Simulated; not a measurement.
Antifluorite Mg2Ge, treated with PBE0 (PAW).

Total energies, extrapolated to zero smearing (they compare only within this program, potentials and cutoff):

```json
[
 {"system": "antifluorite Mg2Ge, relaxed", "energy (eV/atom)": "-2715.0872"},
 {"system": "hcp Mg", "energy (eV/atom)": "-1924.2119"},
 {"system": "diamond-structure Ge", "energy (eV/atom)": "-4295.8473"}
]
```

Work out the formation enthalpy per atom.

ΔH_f ≈ ΔE = -2715.0872 − [2 × (-1924.2119) + 1 × (-4295.8473)]/3 = -0.330 eV/atom (0 K, no vibrations). The reference value is -0.398 ± 0.006 eV/atom (measured, 298 K, copied from a table, unchecked, no zero-point or thermal correction; as tabulated in Wang et al. (2021), doi:10.1038/s41598-021-94550-5), a difference of +0.068 eV/atom.

The PAW data were made under PBE.
